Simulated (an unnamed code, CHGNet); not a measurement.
Rock-salt YN, lattice parameter a

Reference value: 4.877 Å (measured, temperature not stated, not corrected to a static lattice; as tabulated in Soto et al. (2007), arXiv:cond-mat/0703568).

Problem. What do CHGNet-r²SCAN, LDA, PBE, PBE-D3(BJ), PBE-D4, r²SCAN, r²SCAN-D4, r²SCAN+rVV10, HSE06 give, and how far is each from the reference?

Solution. 
```json
[
 {"level (code)": "CHGNet-r²SCAN (CHGNet)", "value (Å)": "4.897", "difference (%)": "+0.41"},
 {"level (code)": "LDA (unnamed code)", "value (Å)": "4.820", "difference (%)": "-1.17"},
 {"level (code)": "PBE (unnamed code)", "value (Å)": "4.906", "difference (%)": "+0.59"},
 {"level (code)": "PBE-D3(BJ) (unnamed code)", "value (Å)": "4.869", "difference (%)": "-0.16"},
 {"level (code)": "PBE-D4 (unnamed code)", "value (Å)": "4.869", "difference (%)": "-0.16"},
 {"level (code)": "r²SCAN (unnamed code)", "value (Å)": "4.896", "difference (%)": "+0.39"},
 {"level (code)": "r²SCAN-D4 (unnamed code)", "value (Å)": "4.883", "difference (%)": "+0.12"},
 {"level (code)": "r²SCAN+rVV10 (unnamed code)", "value (Å)": "4.885", "difference (%)": "+0.16"},
 {"level (code)": "HSE06 (unnamed code)", "value (Å)": "4.882", "difference (%)": "+0.10"}
]
```

The reference's temperature isn't stated, so close values are not ranked against it.

The reference has no zero-point or thermal correction, while the calculations are for a static lattice, so the differences are not the levels' errors alone. A static lattice is as a rule a little smaller than the measured one.  Cutoffs and k meshes differ between the levels. The unnamed code's density-functional and Hartree–Fock values are scalar-relativistic unless marked +SOC, with PAW data made under PBE.

Machine-learned potentials (CHGNet-r²SCAN) are trained on DFT data, which may include these solids.

Differences are worked out from the printed values.

The unnamed code is a quantum-chemistry and plane-wave program.
